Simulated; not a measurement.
In DFT-r²SCAN with PAW potentials, Mg in the hcp (Mg type) structure (P6_3/mmc) relaxes to a = 3.195 Å, c = 5.108 Å. Mg has 12 nearest neighbours from 3.15 Å (anticuboctahedral).

Electronic character: metallic (no gap).

An equation-of-state fit gives a bulk modulus of 39.6 GPa. The relaxed-ion elastic constants in GPa are C11 = 68.9, C12 = 27.6, C13 = 21.1, C33 = 80.9, C44 = 22.7. The elastic constants imply a Debye temperature near 420 K. The highest mode at Γ lies at 269 cm⁻¹.

Measured, for comparison: V (Å³/atom) 22.65 [static lattice; 0 K; as given in K. Lejaeghere, V. Van Speybroeck, G. Van Oost et al., Critical reviews in solid state and materials sciences (2013), arXiv:1204.2733] against 22.58; B₀ (GPa) 38.6 [static lattice; 0 K; as given in K. Lejaeghere, V. Van Speybroeck, G. Van Oost et al., Critical reviews in solid state and materials sciences (2013), arXiv:1204.2733] against 39.6; C11 (GPa) 63.5 [0 K or low temperature; 0 K; as given in arXiv:2305.03577] against 68.9. The calculation is for a static lattice.

The cell was relaxed with r²SCAN under the symmetry of its start; of distortions, only those at the zone centre were tested. As this level gives no gap, shear constants depend on the k-mesh and smearing (Fermi–Dirac, 0.1 eV here). As this level gives no gap, phonon frequencies hold no LO–TO term and depend on the k-mesh and smearing (Fermi–Dirac, 0.1 eV here). Axis ratios of metals converge slowly with the k-mesh, so a and c are less sure than the volume. On the denser mesh and wider smearing of the elastic run this cell carries a stress of 0.6 GPa.

Potentials: the earlier of the program's two PAW sets. The files were generated under PBE; for other functionals the program regenerates the frozen cores, and for LDA and PBEsol the local potential too.
